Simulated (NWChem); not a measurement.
**CH5N (SMILES CN): CAM-B3LYP/6-31G**

What is the vertical ionisation energy of CH5N at CAM-B3LYP/6-31G? 

The results are computed with NWChem 7.3.0.

1 further run of the same task is left out (set aside as unsound or not needed).

**What was measured.**

NIST CCCBDB quotes, for the gas: dipole moment 1.31 D.

How close the calculation comes is told below.

### Step 1. The structure to begin with

CH5N: 7 atoms, total charge 0, spin state singlet. As SMILES, `CN`. The shape is that of a PBE0-D4/def2-TZVP optimisation.

Bond lengths: C1–N2 1.453 Å, C1–H3 1.100 Å, C1–H4 1.092 Å, C1–H5 1.092 Å, N2–H6 1.012 Å, N2–H7 1.012 Å. Angles: C1–N2–H6 110.6°, C1–N2–H7 110.6°, N2–C1–H3 115.4°, N2–C1–H4 109.4°, N2–C1–H5 109.4°, H6–N2–H7 106.7°, H3–C1–H4 107.7°, H3–C1–H5 107.7°, H4–C1–H5 106.9°.

### Step 2. The energy at CAM-B3LYP/6-31G

sp.nw

```
start sp
title "CH5N CAM-B3LYP"
memory 2200 mb

geometry units angstroms noautosym nocenter noautoz
  C     -0.473800    -0.138400    -0.281500
  N      0.801600     0.390900     0.170500
  H     -0.984400    -0.806400     0.427500
  H     -0.327200    -0.690700    -1.212500
  H     -1.150500     0.689300    -0.505500
  H      1.448000    -0.360600     0.373500
  H      0.686300     0.915800     1.027900
end

basis "ao basis" spherical bse
  * library 6-31G
end

dft
  xc xcamb88 1.00 lyp 0.81 vwn_5 0.19 hfexch 1.00
  cam 0.33 cam_alpha 0.19 cam_beta 0.46
  grid fine
  convergence energy 1e-08
  direct
  maxiter 100
  mulliken
  noprint "final vectors analysis"
end

task dft energy
```

Launch:

```
$ nwchem sp.nw > sp.out
```

What it wrote, cut to the lines that bear on the results:

```text
[...]
          Wavefunction type:  closed shell.
          No. of atoms     :     7
          No. of electrons :    18
[...]
          Charge           :     0
          Spin multiplicity:     1
[...]
          AO basis - number of functions:    28
[...]
              XC Information
              --------------
                     Hartree-Fock (Exact) Exchange  1.000
                   CAM-Becke88 Exchange Functional  1.000
                      VWN V Correlation Functional  0.190 local
              Lee-Yang-Parr Correlation Functional  0.810
[...]
 d= 0,ls=0.0,diis     1    -95.7380047108 -1.38D+02  1.74D-02  2.24D-01     0.4
[...]
 d= 0,ls=0.0,diis     8    -95.7656813204 -3.99D-09  3.56D-06  2.53D-09     2.2
         Total DFT energy =      -95.765681320369
      One electron energy =     -211.734523512040
           Coulomb energy =       87.992085597683
    Exchange-Corr. energy =      -14.164125056586
 Nuclear repulsion energy =       42.140881650574
[...]
      Total Density - Mulliken Population Analysis
     ---------------------------------------------
    Atom       Charge   Shell Charges
 -----------   ------   -------------------------------------------------------
    1 C    6     6.28   2.00  0.67  2.13  0.60  0.88
    2 N    7     7.67   2.00  0.77  2.52  0.87  1.50
    3 H    1     0.89   0.54  0.35
    4 H    1     0.85   0.53  0.32
    5 H    1     0.85   0.53  0.32
    6 H    1     0.73   0.53  0.20
    7 H    1     0.73   0.53  0.20
[...]
```

Run time: 2.9 s. Hardware: 1 thread of Intel Xeon 6975P-C (Granite Rapids), shared host; peak memory 0.11 GiB.

### Step 3. The doublet cation at the same level

ch5n.nw

```
start ch5n
memory stack 880 mb heap 220 mb global 1100 mb
charge 1

geometry noautosym nocenter noautoz
  C       -0.473800      -0.138400      -0.281500
  N        0.801600       0.390900       0.170500
  H       -0.984400      -0.806400       0.427500
  H       -0.327200      -0.690700      -1.212500
  H       -1.150500       0.689300      -0.505500
  H        1.448000      -0.360600       0.373500
  H        0.686300       0.915800       1.027900
end

basis spherical bse
  * library 6-31G
end

dft
  xc xcamb88 1.00 lyp 0.81 vwn_5 0.19 hfexch 1.00
  cam 0.33 cam_alpha 0.19 cam_beta 0.46
  mult 2
  grid fine
  convergence energy 1e-08
  direct
  iterations 100
  mulliken
  noprint "final vectors analysis"
end

task dft energy
```

Launch:

```
$ nwchem ch5n.nw > ch5n.out
```

What it wrote, cut to the lines that bear on the results:

```text
[...]
          Wavefunction type:  spin polarized.
          No. of atoms     :     7
          No. of electrons :    17
[...]
          Charge           :     1
          Spin multiplicity:     2
[...]
          AO basis - number of functions:    28
[...]
              XC Information
              --------------
                     Hartree-Fock (Exact) Exchange  1.000
                   CAM-Becke88 Exchange Functional  1.000
                      VWN V Correlation Functional  0.190 local
              Lee-Yang-Parr Correlation Functional  0.810
[...]
 d= 0,ls=0.0,diis     1    -95.3338153231 -1.37D+02  1.30D-02  1.79D-01     0.6
[...]
 d= 0,ls=0.0,diis    11    -95.4243144202 -2.42D-09  5.06D-07  5.28D-11     4.3
[...]
         Total DFT energy =      -95.424314420220
      One electron energy =     -205.862649867036
           Coulomb energy =       82.108019856112
    Exchange-Corr. energy =      -13.810566059870
 Nuclear repulsion energy =       42.140881650574
[...]
      Total Density - Mulliken Population Analysis
     ---------------------------------------------
    Atom       Charge   Shell Charges
 -----------   ------   -------------------------------------------------------
    1 C    6     6.39   2.00  0.68  2.16  0.67  0.89
    2 N    7     7.33   2.00  0.81  2.45  0.87  1.20
    3 H    1     0.69   0.49  0.20
    4 H    1     0.71   0.51  0.21
    5 H    1     0.71   0.51  0.21
    6 H    1     0.58   0.50  0.08
    7 H    1     0.58   0.50  0.08
[...]
      <S2> =      0.7535 (Exact =     0.7500)
[...]
```

Wall time 5.1 s (1 thread of Intel Xeon 6975P-C (Granite Rapids), shared host); peak memory 0.11 GiB.

### Step 4. Outcome

At CAM-B3LYP/6-31G:

| quantity | value |
| --- | --- |
| singlet CH5N: total energy | -95.76568 Eh |
| singlet CH5N: dipole moment | 1.74 D |
| doublet cation: total energy | -95.42431 Eh |
| doublet cation: ⟨S²⟩ | 0.753 |
| vertical ionisation energy (to the doublet cation) | 9.289 eV |

Removing an electron at fixed nuclei costs 9.29 eV (214 kcal/mol). At CAM-B3LYP/6-31G: Experiment gives 1.31 D for the dipole moment (NIST CCCBDB), so the computed value is 0.43 D (33 %) too high. Mulliken charges (doublet cation) run from -0.39 on C1 to +0.42 on H6; they depend strongly on the basis.
